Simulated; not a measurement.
AlCo (CsCl type): measured values beside static-lattice DFT from the program (plane waves, PAW), each functional on its own relaxed cell.

Basis and source of the measured values:
- a, V, B₀: room temperature; as given in arXiv:1910.09660
- ΔH_f: room temperature; 298 K; as given in Amanda Wang, Ryan Kingsbury, Matthew McDermott et al., Scientific Reports (2021), doi:10.1038/s41598-021-94550-5

```json
[
 {"quantity": "a (Å)", "measured": "2.861", "PBE": "…", "PBEsol": "2.822", "r²SCAN": "2.823"},
 {"quantity": "V (Å³/atom)", "measured": "11.71", "PBE": "…", "PBEsol": "11.24", "r²SCAN": "11.25"},
 {"quantity": "B₀ (GPa)", "measured": "162", "PBE": "…", "PBEsol": "193", "r²SCAN": "194"},
 {"quantity": "ΔH_f (eV/atom)", "measured": "-0.54", "PBE": "…", "PBEsol": "-0.62", "r²SCAN": "-0.53"}
]
```

### Question
Some entries are withheld; supply them.

### Answer

- a (Å), PBE: 2.852
- V (Å³/atom), PBE: 11.60
- B₀ (GPa), PBE: 179
- ΔH_f (eV/atom), PBE: -0.59

Where the basis is not the static lattice, differences also hold thermal and zero-point effects, which the calculations leave out.

Spin orders computed, not proven ground states: AlCo, CsCl type with r²SCAN ferromagnetic. Began spin-polarised and lost the moments: AlCo, CsCl type with PBE; AlCo, CsCl type with PBEsol. All cells were relaxed under the symmetry of their starts (and spin orders); stability against distortions was not tested throughout.

Potentials: the earlier of the program's two PAW sets. The files were generated under PBE; for other functionals the program regenerates the frozen cores, and for LDA and PBEsol the local potential too.

The program is a plane-wave DFT code.

Formation energies count from the lowest solids of the elements computed at the same level, not from gases.
